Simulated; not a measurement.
**AlN (triplet): the correlation ladder at distance Al1–N2 = 1.963 Å, cc-pVDZ**

How much of the correlation energy of AlN (triplet) does each wave-function method recover here?

The runs use an electronic-structure code, Gaussian basis; cc-pVDZ, core rule «outside noble gas», up to 6 orbitals frozen.

To be run: UHF; CCSD(T) on ROHF; CCSD(T) on UHF; BCCD(T) on ROHF; CISD; CCSDT(Q) on ROHF; CCSDT(Q) on UHF; CCSDTQ on ROHF; CCSDTQ on UHF; CASSCF and MRCISD+Q, 4 electrons in 4 orbitals; CASSCF and NEVPT2, 4 electrons in 4 orbitals; CASSCF and MRCISD+Q, 8 electrons in 8 orbitals; CASSCF and MRCISD+Q(relaxed), 8 electrons in 8 orbitals; CASSCF and NEVPT2, 8 electrons in 8 orbitals; Full CI.

1 further run of the same task is left out (for a known fault of the program).

**1. The system**

The geometry derives from a PBE0/def2-TZVP stationary point (not a proven minimum). One bond is set to the value named and the two fragments are kept rigid.

2 atoms, charge 0, spin multiplicity 3.

Atoms are counted from 1 here; the program's logs count them from 0.

Bond lengths: Al1–N2 1.963 Å.

Geometry (Å):

```xyz
2

Al    0.00000    0.00000    0.00000
N     0.00000    0.00000    1.96300
```

In the tables R marks a restricted open-shell determinant and U an unrestricted one; 'pair' is the active space of 4 electrons in 4 orbitals; 'valence' is the active space of 8 electrons in 8 orbitals; energies count from the table's Hartree-Fock row.

**2. UHF**

Contents of in.yaml:

```yaml
crystal:
  periodic: [false, false, false]
  atoms:
    - {symbol: Al, position_ang: [0.000000, 0.000000, 0.000000]}
    - {symbol: N, position_ang: [0.000000, 0.000000, 1.963000]}
basis:
  gaussian: {orbitals: cc-pVDZ}
magnetization: {spin_polarized: true, initial_magnetization: 2}
hamiltonian: {xc: hf}
output: {orbitals: {seedname: orbitals}}
```

The run is started by

```sh
$ dft run in.yaml --threads 1 --pin off --events-out ev --progress --plain --max-ram 8192MiB --backend cpu
```

The log of the run:

```text
Functional definition: HF
  name "HF"
  cite "Fock, Z. Phys. 61, 126 (1930) doi:10.1007/BF01340294"
  parent pbe
  exchange = exact_x
  correlation = 0
318 factors; integrals over basis functions are off by at most 4.7e-4 eV
mean field evaluation 1: about -8059.0180 eV, gradient 1.8e1 eV
mean field evaluation 2: about -8059.0201 eV, gradient 1.8e1 eV
mean field evaluation 4: about -8061.6786 eV, gradient 2.7e0 eV
mean field evaluation 8: about -8061.9379 eV, gradient 1.0e-1 eV
mean field evaluation 16: about -8062.2649 eV, gradient 1.8e0 eV
mean field evaluation 32: about -8062.5130 eV, gradient 1.3e-5 eV
mean field evaluation 64: about -8062.4775 eV, gradient 3.2e-1 eV
mean field evaluation 96: about -8062.5027 eV, gradient 2.7e-1 eV
mean field evaluation 128: about -8062.0915 eV, gradient 1.1e0 eV
mean field evaluation 160: about -8059.8432 eV, gradient 9.8e-1 eV
mean field evaluation 192: about -8062.5074 eV, gradient 3.5e-1 eV
mean field evaluation 224: about -8056.3818 eV, gradient 8.6e0 eV
mean field -8062.51298287 eV, -296.2918871527 hartree, gradient 9.7e-6 eV, S^2 2.070356; 6 other end points of the search recorded, 0 dependent functions left out
reference -8062.51298287 eV, -296.2918871527 hartree; 11, 9 occupied and 21, 23 virtual orbitals, 318 factors
Total energy: -8062.51298287 eV, -296.2918871527 hartree
```

Wall time 0.64 s (1 thread of AMD EPYC 7R13, shared host).

From the report: ⟨S²⟩ of the determinant 2.070 (pure triplet: 2.00).

**3. CCSD(T) on ROHF**

Contents of in.yaml:

```yaml
crystal:
  periodic: [false, false, false]
  atoms:
    - {symbol: Al, position_ang: [0.000000, 0.000000, 0.000000]}
    - {symbol: N, position_ang: [0.000000, 0.000000, 1.963000]}
basis:
  gaussian: {orbitals: cc-pVDZ}
magnetization: {spin_polarized: false, initial_magnetization: 2}
correlation: {method: ccsd_t, electrons: outside_noble_gas}
```

Launched as before.

The log of the run, cut to the lines that bear on the results:

```text
Functional definition: HF
  name "HF"
  cite "Fock, Z. Phys. 61, 126 (1930) doi:10.1007/BF01340294"
  parent pbe
[...]
318 factors; integrals over basis functions are off by at most 4.7e-4 eV
[...]
mean field -8062.36822722 eV, -296.2865674808 hartree, gradient 7.1e-7 eV, S^2 2.000000; 14 other end points of the search recorded, 0 dependent functions left out
[...]
determinant -8062.36822722 eV, -296.2865674808 hartree, with singles and doubles -8067.09687799 eV, -296.4603421914 hartree
determinant -8061.70603321 eV, -296.2622322998 hartree, with singles and doubles -8066.81327549 eV, -296.4499199918 hartree
determinant -8057.57332935 eV, -296.1103582344 hartree, with singles and doubles -8063.70514287 eV, -296.3356982249 hartree
determinant -8057.41640709 eV, -296.1045914474 hartree, with singles and doubles -8063.29280594 eV, -296.3205451221 hartree
determinant -8062.36822722 eV, -296.2865674808 hartree, with singles and doubles -8067.09740256 eV, -296.4603614689 hartree
determinant -8061.70603321 eV, -296.2622322998 hartree, with singles and doubles -8066.82641083 eV, -296.4504027068 hartree
[...]
6 core orbitals not correlated: weight in the atoms' cores, before any rotation towards them, 1.000 or more for the frozen orbitals, at most 0.000 for the correlated occupied ones
reference -8062.36822722 eV, -296.2865674808 hartree; 5, 3 occupied and 21, 23 virtual orbitals, 318 factors
second order -3.79586006 eV of doubles, -0.08738557 eV of singles
cycle   1  -4.72917094 eV  change    4.4e-6 eV  update   2.3e-6
perturbative correction -0.10330825 eV, -0.0037965081 hartree
Total energy: -8067.20070641 eV, -296.4641578154 hartree
```

It took 2.2 s on 1 thread of AMD EPYC 7R13, shared host.

From the report: correlation -4.8325 eV; T1 0.024; largest double amplitude 0.08.

**4. CCSD(T) on UHF**

in.yaml, as its differences from that of step 3:

```diff
@@ -7,3 +7,3 @@
   gaussian: {orbitals: cc-pVDZ}
-magnetization: {spin_polarized: false, initial_magnetization: 2}
+magnetization: {spin_polarized: true, initial_magnetization: 2}
 correlation: {method: ccsd_t, electrons: outside_noble_gas}
```

Same command.

The log of the run, cut to the lines that bear on the results:

```text
Functional definition: HF
  name "HF"
  cite "Fock, Z. Phys. 61, 126 (1930) doi:10.1007/BF01340294"
  parent pbe
[...]
318 factors; integrals over basis functions are off by at most 4.7e-4 eV
[...]
mean field -8062.51298287 eV, -296.2918871527 hartree, gradient 1.5e-6 eV, S^2 2.070344; 18 other end points of the search recorded, 0 dependent functions left out
determinant -8062.51298287 eV, -296.2918871527 hartree, with singles and doubles -8067.09576457 eV, -296.4603012741 hartree
determinant -8061.93887632 eV, -296.2707891261 hartree, with singles and doubles -8066.82748898 eV, -296.4504423281 hartree
determinant -8059.86225821 eV, -296.1944748185 hartree, with singles and doubles -8063.93981991 eV, -296.3443224469 hartree
determinant -8059.40823463 eV, -296.1777897595 hartree, with singles and doubles -8064.01244118 eV, -296.3469912296 hartree
determinant -8062.51298287 eV, -296.2918871527 hartree, with singles and doubles -8067.10048218 eV, -296.4604746429 hartree
determinant -8061.93887632 eV, -296.2707891261 hartree, with singles and doubles -8066.84059162 eV, -296.4509238410 hartree
determinant -8062.51127431 eV, -296.2918243645 hartree, with singles and doubles -8067.10042364 eV, -296.4604724919 hartree
determinant -8062.51127431 eV, -296.2918243645 hartree, with singles and doubles -8067.10111692 eV, -296.4604979694 hartree
6 core orbitals not correlated: weight in the atoms' cores, before any rotation towards them, 1.000 or more for the frozen orbitals, at most 0.000 for the correlated occupied ones
reference -8062.51127431 eV, -296.2918243645 hartree; 5, 3 occupied and 21, 23 virtual orbitals, 318 factors
second order -3.74321631 eV of doubles, -0.00000000 eV of singles
cycle   1  -4.58983749 eV  change    5.1e-6 eV  update   2.4e-6
cycle   2  -4.58983343 eV  change    4.1e-6 eV  update   1.5e-6
perturbative correction -0.10078518 eV, -0.0037037869 hartree
Total energy: -8067.20189291 eV, -296.4642014188 hartree
```

It took 4.6 s on 1 thread of AMD EPYC 7R13, shared host.

From the report: ⟨S²⟩ of the determinant 2.017 (pure triplet: 2.00); correlation -4.6906 eV; T1 0.019; largest double amplitude 0.08.

**5. BCCD(T) on ROHF**

Contents of in.yaml:

```yaml
crystal:
  periodic: [false, false, false]
  atoms:
    - {symbol: Al, position_ang: [0.000000, 0.000000, 0.000000]}
    - {symbol: N, position_ang: [0.000000, 0.000000, 1.963000]}
basis:
  gaussian: {orbitals: cc-pVDZ}
magnetization: {spin_polarized: false, initial_magnetization: 2}
correlation: {method: bccd_t, electrons: outside_noble_gas}
```

The command is unchanged.

The log of the run, cut to the lines that bear on the results:

```text
Functional definition: HF
  name "HF"
  cite "Fock, Z. Phys. 61, 126 (1930) doi:10.1007/BF01340294"
  parent pbe
[...]
318 factors; integrals over basis functions are off by at most 4.7e-4 eV
[...]
mean field -8062.36822722 eV, -296.2865674808 hartree, gradient 7.1e-7 eV, S^2 2.000000; 14 other end points of the search recorded, 0 dependent functions left out
[...]
determinant -8062.36822722 eV, -296.2865674808 hartree, with singles and doubles -8067.09687799 eV, -296.4603421914 hartree
determinant -8061.70603321 eV, -296.2622322998 hartree, with singles and doubles -8066.81327549 eV, -296.4499199918 hartree
determinant -8057.57332935 eV, -296.1103582344 hartree, with singles and doubles -8063.70514287 eV, -296.3356982249 hartree
determinant -8057.41640709 eV, -296.1045914474 hartree, with singles and doubles -8063.29280594 eV, -296.3205451221 hartree
determinant -8062.36822722 eV, -296.2865674808 hartree, with singles and doubles -8067.09740256 eV, -296.4603614689 hartree
determinant -8061.70603321 eV, -296.2622322998 hartree, with singles and doubles -8066.82641083 eV, -296.4504027068 hartree
[...]
6 core orbitals not correlated: weight in the atoms' cores, before any rotation towards them, 1.000 or more for the frozen orbitals, at most 0.000 for the correlated occupied ones
reference -8062.36822722 eV, -296.2865674808 hartree; 5, 3 occupied and 21, 23 virtual orbitals, 318 factors
second order -3.79586006 eV of doubles, -0.08738557 eV of singles
cycle   1  -4.72336186 eV  change    5.8e-3 eV  update   6.9e-3
[...]
cycle   9  -4.72087434 eV  change    6.9e-6 eV  update   7.6e-6
perturbative correction -0.11164434 eV, -0.0041028537 hartree
Total energy: -8067.20074590 eV, -296.4641592667 hartree
```

Wall time 3.3 s (1 thread of AMD EPYC 7R13, shared host).

From the report: correlation -4.8325 eV; largest double amplitude 0.08.

**6. CISD**

in.yaml, as its differences from that of step 5:

```diff
@@ -8,2 +8,2 @@
 magnetization: {spin_polarized: false, initial_magnetization: 2}
-correlation: {method: bccd_t, electrons: outside_noble_gas}
+correlation: {active_space: {ras: {orbitals: [3, 2, 21], electrons: 8, max_holes: 2, max_particles: 2}, fixed_orbitals: true}}
```

The command is unchanged.

The log of the run, cut to the lines that bear on the results:

```text
Functional definition: HF
  name "HF"
  cite "Fock, Z. Phys. 61, 126 (1930) doi:10.1007/BF01340294"
  parent pbe
[...]
318 factors; integrals over basis functions are off by at most 4.7e-4 eV
[...]
mean field -8062.36822722 eV, -296.2865674808 hartree, gradient 7.1e-7 eV, S^2 2.000000; 14 other end points of the search recorded, 0 dependent functions left out
reference -8062.36822722 eV, -296.2865674808 hartree; 11, 9 occupied and 21, 23 virtual orbitals, 318 factors
state -8066.81162607 eV, -296.4498593769 hartree
Total energy: -8066.81162607 eV, -296.4498593769 hartree
```

Run time: 1.5 s. Hardware: 1 thread of AMD EPYC 7R13, shared host.

From the report: 9,528 determinants.

**7. CCSDT(Q) on ROHF**

in.yaml, as its differences from that of step 6:

```diff
@@ -8,2 +8,2 @@
 magnetization: {spin_polarized: false, initial_magnetization: 2}
-correlation: {active_space: {ras: {orbitals: [3, 2, 21], electrons: 8, max_holes: 2, max_particles: 2}, fixed_orbitals: true}}
+correlation: {method: ccsdt_q, electrons: outside_noble_gas}
```

The command is unchanged.

The log of the run, cut to the lines that bear on the results:

```text
Functional definition: HF
  name "HF"
  cite "Fock, Z. Phys. 61, 126 (1930) doi:10.1007/BF01340294"
  parent pbe
[...]
568 factors; integrals over basis functions are off by at most 1.2e-7 eV
[...]
mean field -8062.36826586 eV, -296.2865689007 hartree, gradient 7.2e-7 eV, S^2 2.000000; 14 other end points of the search recorded, 0 dependent functions left out
[...]
determinant -8062.36826586 eV, -296.2865689007 hartree, with singles and doubles -8067.09692593 eV, -296.4603439533 hartree
determinant -8061.70607030 eV, -296.2622336627 hartree, with singles and doubles -8066.81331934 eV, -296.4499216034 hartree
determinant -8057.57339707 eV, -296.1103607231 hartree, with singles and doubles -8063.70518776 eV, -296.3356998744 hartree
determinant -8057.41646202 eV, -296.1045934663 hartree, with singles and doubles -8063.29286105 eV, -296.3205471473 hartree
determinant -8062.36826586 eV, -296.2865689007 hartree, with singles and doubles -8067.09745048 eV, -296.4603632300 hartree
determinant -8061.70607030 eV, -296.2622336627 hartree, with singles and doubles -8066.82645474 eV, -296.4504043203 hartree
[...]
6 core orbitals not correlated: weight in the atoms' cores, before any rotation towards them, 1.000 or more for the frozen orbitals, at most 0.000 for the correlated occupied ones
reference -8062.36826586 eV, -296.2865689007 hartree; 5, 3 occupied and 21, 23 virtual orbitals, 568 factors
second order -3.79587637 eV of doubles, -0.08738518 eV of singles
cycle   1  -4.45272476 eV  change   -5.7e-1 eV  update   8.0e-2
[...]
cycle  21  -4.85745593 eV  change   -5.1e-7 eV  update   6.4e-7
perturbative correction -0.00816908 eV, -0.0003002081 hartree
Total energy: -8067.23389087 eV, -296.4653773218 hartree
```

It took 7 s on 1 thread of AMD EPYC 7R13, shared host.

From the report: correlation -4.8656 eV; T1 0.025; largest double amplitude 0.08.

**8. CCSDT(Q) on UHF**

in.yaml, as its differences from that of step 7:

```diff
@@ -7,3 +7,3 @@
   gaussian: {orbitals: cc-pVDZ}
-magnetization: {spin_polarized: false, initial_magnetization: 2}
+magnetization: {spin_polarized: true, initial_magnetization: 2}
 correlation: {method: ccsdt_q, electrons: outside_noble_gas}
```

Same command.

The log of the run, cut to the lines that bear on the results:

```text
Functional definition: HF
  name "HF"
  cite "Fock, Z. Phys. 61, 126 (1930) doi:10.1007/BF01340294"
  parent pbe
[...]
568 factors; integrals over basis functions are off by at most 1.2e-7 eV
[...]
mean field -8062.51302164 eV, -296.2918885777 hartree, gradient 1.3e-6 eV, S^2 2.070353; 18 other end points of the search recorded, 0 dependent functions left out
determinant -8062.51302164 eV, -296.2918885777 hartree, with singles and doubles -8067.09581186 eV, -296.4603030120 hartree
determinant -8061.93891126 eV, -296.2707904102 hartree, with singles and doubles -8066.82753181 eV, -296.4504439019 hartree
determinant -8059.86231801 eV, -296.1944770159 hartree, with singles and doubles -8063.93987415 eV, -296.3443244403 hartree
determinant -8059.40830310 eV, -296.1777922757 hartree, with singles and doubles -8064.01250576 eV, -296.3469936027 hartree
determinant -8062.51302164 eV, -296.2918885777 hartree, with singles and doubles -8067.10053007 eV, -296.4604764031 hartree
determinant -8061.93891126 eV, -296.2707904102 hartree, with singles and doubles -8066.84063493 eV, -296.4509254325 hartree
determinant -8062.51131246 eV, -296.2918257665 hartree, with singles and doubles -8067.10047194 eV, -296.4604742666 hartree
determinant -8062.51131246 eV, -296.2918257665 hartree, with singles and doubles -8067.10116532 eV, -296.4604997481 hartree
6 core orbitals not correlated: weight in the atoms' cores, before any rotation towards them, 1.000 or more for the frozen orbitals, at most 0.000 for the correlated occupied ones
reference -8062.51131246 eV, -296.2918257665 hartree; 5, 3 occupied and 21, 23 virtual orbitals, 568 factors
second order -3.74323292 eV of doubles, -0.00000000 eV of singles
cycle   1  -4.30503894 eV  change   -5.6e-1 eV  update   8.0e-2
[...]
cycle  22  -4.71558303 eV  change   -2.0e-7 eV  update   4.7e-7
perturbative correction -0.00881972 eV, -0.0003241189 hartree
Total energy: -8067.23571521 eV, -296.4654443654 hartree
```

Wall time 12 s (1 thread of AMD EPYC 7R13, shared host).

From the report: ⟨S²⟩ of the determinant 2.017 (pure triplet: 2.00); correlation -4.7244 eV; T1 0.020; largest double amplitude 0.08.

**9. CCSDTQ on ROHF**

Contents of in.yaml:

```yaml
crystal:
  periodic: [false, false, false]
  atoms:
    - {symbol: Al, position_ang: [0.000000, 0.000000, 0.000000]}
    - {symbol: N, position_ang: [0.000000, 0.000000, 1.963000]}
basis:
  gaussian: {orbitals: cc-pVDZ}
magnetization: {spin_polarized: false, initial_magnetization: 2}
correlation: {method: ccsdtq, electrons: outside_noble_gas}
```

The run is started by

```sh
$ dft run in.yaml --threads 2 --pin off --events-out ev --progress --plain --max-ram 24576MiB --backend cuda --devices 0, --max-vram 18GiB
```

The log of the run, cut to the lines that bear on the results:

```text
Functional definition: HF
  name "HF"
  cite "Fock, Z. Phys. 61, 126 (1930) doi:10.1007/BF01340294"
  parent pbe
[...]
568 factors; integrals over basis functions are off by at most 1.2e-7 eV
[...]
mean field -8062.36826586 eV, -296.2865689007 hartree, gradient 7.2e-7 eV, S^2 2.000000; 14 other end points of the search recorded, 0 dependent functions left out
[...]
determinant -8062.36826586 eV, -296.2865689007 hartree, with singles and doubles -8067.09692509 eV, -296.4603439224 hartree
determinant -8061.70607030 eV, -296.2622336627 hartree, with singles and doubles -8066.81331774 eV, -296.4499215445 hartree
determinant -8057.57339707 eV, -296.1103607231 hartree, with singles and doubles -8063.70518651 eV, -296.3356998285 hartree
determinant -8057.41646202 eV, -296.1045934663 hartree, with singles and doubles -8063.29285744 eV, -296.3205470147 hartree
determinant -8062.36826586 eV, -296.2865689007 hartree, with singles and doubles -8067.09744937 eV, -296.4603631894 hartree
determinant -8061.70607030 eV, -296.2622336627 hartree, with singles and doubles -8066.82645340 eV, -296.4504042711 hartree
[...]
6 core orbitals not correlated: weight in the atoms' cores, before any rotation towards them, 1.000 or more for the frozen orbitals, at most 0.000 for the correlated occupied ones
reference -8062.36826586 eV, -296.2865689007 hartree; 5, 3 occupied and 21, 23 virtual orbitals, 568 factors
second order -3.79587637 eV of doubles, -0.08738518 eV of singles
cycle   1  -4.45272582 eV  change   -5.7e-1 eV  update   8.0e-2
[...]
cycle  25  -4.86669266 eV  change   -3.7e-8 eV  update   5.7e-7
Total energy: -8067.23495851 eV, -296.4654165571 hartree
```

Wall time 20 s (1 × H100 (card shared with other runs) with 2 threads of AMD EPYC 7R13, shared host); peak host memory 0.83 GiB.

From the report: correlation -4.8667 eV; T1 0.024; largest double amplitude 0.09.

**10. CCSDTQ on UHF**

in.yaml, as its differences from that of step 9:

```diff
@@ -7,3 +7,3 @@
   gaussian: {orbitals: cc-pVDZ}
-magnetization: {spin_polarized: false, initial_magnetization: 2}
+magnetization: {spin_polarized: true, initial_magnetization: 2}
 correlation: {method: ccsdtq, electrons: outside_noble_gas}
```

Launched as before.

The log of the run, cut to the lines that bear on the results:

```text
Functional definition: HF
  name "HF"
  cite "Fock, Z. Phys. 61, 126 (1930) doi:10.1007/BF01340294"
  parent pbe
[...]
568 factors; integrals over basis functions are off by at most 1.2e-7 eV
[...]
mean field -8062.51302164 eV, -296.2918885777 hartree, gradient 1.1e-6 eV, S^2 2.070353; 18 other end points of the search recorded, 0 dependent functions left out
determinant -8062.51302164 eV, -296.2918885777 hartree, with singles and doubles -8067.09581089 eV, -296.4603029764 hartree
determinant -8061.93891126 eV, -296.2707904102 hartree, with singles and doubles -8066.82753099 eV, -296.4504438719 hartree
determinant -8059.86231801 eV, -296.1944770159 hartree, with singles and doubles -8063.93987171 eV, -296.3443243505 hartree
determinant -8059.40830310 eV, -296.1777922757 hartree, with singles and doubles -8064.01250357 eV, -296.3469935222 hartree
determinant -8062.51302164 eV, -296.2918885777 hartree, with singles and doubles -8067.10052875 eV, -296.4604763543 hartree
determinant -8061.93891126 eV, -296.2707904102 hartree, with singles and doubles -8066.84063350 eV, -296.4509253802 hartree
determinant -8062.51131246 eV, -296.2918257665 hartree, with singles and doubles -8067.10047092 eV, -296.4604742292 hartree
determinant -8062.51131246 eV, -296.2918257665 hartree, with singles and doubles -8067.10116445 eV, -296.4604997161 hartree
6 core orbitals not correlated: weight in the atoms' cores, before any rotation towards them, 1.000 or more for the frozen orbitals, at most 0.000 for the correlated occupied ones
reference -8062.51131246 eV, -296.2918257665 hartree; 5, 3 occupied and 21, 23 virtual orbitals, 568 factors
second order -3.74323292 eV of doubles, -0.00000000 eV of singles
cycle   1  -4.30503992 eV  change   -5.6e-1 eV  update   8.0e-2
[...]
cycle  25  -4.72460546 eV  change   -1.9e-7 eV  update   7.5e-7
Total energy: -8067.23591792 eV, -296.4654518145 hartree
```

Run time: 18 s. Hardware: 1 × H100 (card shared with other runs) with 2 threads of AMD EPYC 7R13, shared host; peak host memory 0.83 GiB.

From the report: ⟨S²⟩ of the determinant 2.017 (pure triplet: 2.00); correlation -4.7246 eV; T1 0.020; largest double amplitude 0.08.

[end of part 1 of 2]
